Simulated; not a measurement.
# SiH3+ (triplet): inputs that go wrong at scale of all distances = 1.760

3 inputs are run for SiH3+ (triplet) as typed; the log has to tell whether the result can be used and what must change.

Program: an electronic-structure code, Gaussian basis. Level of theory: the settings change from run to run. These are calculated values, not measurements.

13 further runs of the same task are left out: 10 that didn't finish, 3 set aside as unsound or not needed.

## Step 1: What is computed

The geometry derives from a PBE0/def2-TZVP stationary point (not a proven minimum). All distances are scaled together.

4 atoms, charge 1, spin multiplicity 3.

Atoms are counted from 1 here; the program's logs count them from 0.

No contacts short enough for the rule that draws bonds.

## Step 2: Input 1

in.yaml reads:

```yaml
crystal:
  periodic: [false, false, false]
  atoms:
    - {symbol: Si, position_ang: [0.000000, 0.119064, -0.138532]}
    - {symbol: H, position_ang: [0.000000, -2.156874, -1.449261]}
    - {symbol: H, position_ang: [0.773205, -0.580381, 2.654683]}
    - {symbol: H, position_ang: [-0.773205, -0.580381, 2.654683]}
basis:
  gaussian: {orbitals: cc-pVDZ}
total_charge: 1
magnetization: {spin_polarized: false, initial_magnetization: 2}
correlation: {method: sc_nevpt2, electrons: valence, active_space: {window: {electrons: 4, orbitals: 4}, states: [{multiplicity: 3, weights: [1, 1]}], root: 5}}
accuracy: high
```

On the command line:

```bash
$ dft run in.yaml --threads 1 --pin off --events-out ev --progress --plain --max-ram 2393MiB
```

What it wrote:

```text
Error: the active space averages no state 5, counted from zero
```

Wall time 0.03 s (1 thread of Arm Neoverse N1, shared host).

What is wrong: The run was refused. The root asked for lies beyond the states averaged. To mend it, average more states or name a lower root.

## Step 3: Input 2

in.yaml reads:

```yaml
crystal:
  periodic: [false, false, false]
  atoms:
    - {symbol: Si, position_ang: [0.000000, 0.119064, -0.138532]}
    - {symbol: H, position_ang: [0.000000, -2.156874, -1.449261]}
    - {symbol: H, position_ang: [0.773205, -0.580381, 2.654683]}
    - {symbol: H, position_ang: [-0.773205, -0.580381, 2.654683]}
basis:
  gaussian: {orbitals: cc-pVDZ}
total_charge: 1
magnetization: {spin_polarized: false, initial_magnetization: 2}
correlation: {active_space: {window: {electrons: 4, orbitals: 4}, states: [{multiplicity: 3, weights: [1, 1]}], root: 2}}
accuracy: high
```

The command is unchanged.

What it wrote:

```text
Error: the active space averages no state 2, counted from zero
```

Wall time 0.03 s (1 thread of Arm Neoverse N1, shared host).

**Diagnosis.** The run was refused. The root asked for lies beyond the states averaged. Cure: average more states or name a lower root.

## Step 4: Input 3

in.yaml reads:

```yaml
crystal:
  periodic: [false, false, false]
  atoms:
    - {symbol: Si, position_ang: [0.000000, 0.119064, -0.138532]}
    - {symbol: H, position_ang: [0.000000, -2.156874, -1.449261]}
    - {symbol: H, position_ang: [0.773205, -0.580381, 2.654683]}
    - {symbol: H, position_ang: [-0.773205, -0.580381, 2.654683]}
basis:
  gaussian: {orbitals: def2-SVP}
total_charge: 1
magnetization: {spin_polarized: false, initial_magnetization: 2}
correlation: {active_space: {ras: {orbitals: [2, 2, 24], electrons: 26, max_holes: 2, max_particles: 2}, fixed_orbitals: true}}
output: {forces: true}
```

The command is unchanged.

What it wrote:

```text
Functional definition: HF
  name "HF"
  cite "Fock, Z. Phys. 61, 126 (1930) doi:10.1007/BF01340294"
  parent pbe
  exchange = exact_x
  correlation = 0
324 factors; integrals over basis functions are off by at most 6.7e-4 eV
mean field evaluation 1: about -7889.0887 eV, gradient 6.9e0 eV
mean field evaluation 2: about -7889.0892 eV, gradient 6.9e0 eV
mean field evaluation 4: about -7890.6320 eV, gradient 9.6e-1 eV
mean field evaluation 8: about -7890.6449 eV, gradient 8.6e-4 eV
mean field evaluation 16: about -7887.2959 eV, gradient 1.1e1 eV
mean field evaluation 32: about -7890.2405 eV, gradient 1.4e-6 eV
mean field evaluation 64: about -7890.1472 eV, gradient 1.8e0 eV
mean field evaluation 96: about -7890.2404 eV, gradient 1.2e-1 eV
mean field -7890.64493977 eV, -289.9758530653 hartree, gradient 1.6e-6 eV, S^2 2.000000; 11 other end points of the search recorded, 0 dependent functions left out
reference -7890.64493977 eV, -289.9758530653 hartree; 9, 7 occupied and 24, 26 virtual orbitals, 324 factors
Error: 26 electrons in 28 orbitals form no window around the highest filled level of the reference
```

It took 0.69 s on 1 thread of Arm Neoverse N1, shared host.

What is wrong: The run stopped with an error. The electron count of the restricted space is wrong. Cure: count the correlated electrons again.

## Step 5: How the runs ended

| input | level | ended | cause | time |
| --- | --- | --- | --- | --- |
| 1 | NEVPT2(4,4)/cc-pVDZ | refused | the root asked for lies beyond the states averaged | 0.03 s |
| 2 | CASSCF(4,4)/cc-pVDZ | refused | the root asked for lies beyond the states averaged | 0.03 s |
| 3 | CISD/def2-SVP | stopped by an error | the electron count of the restricted space is wrong | 0.69 s |

2 refused, 1 stopped by an error.
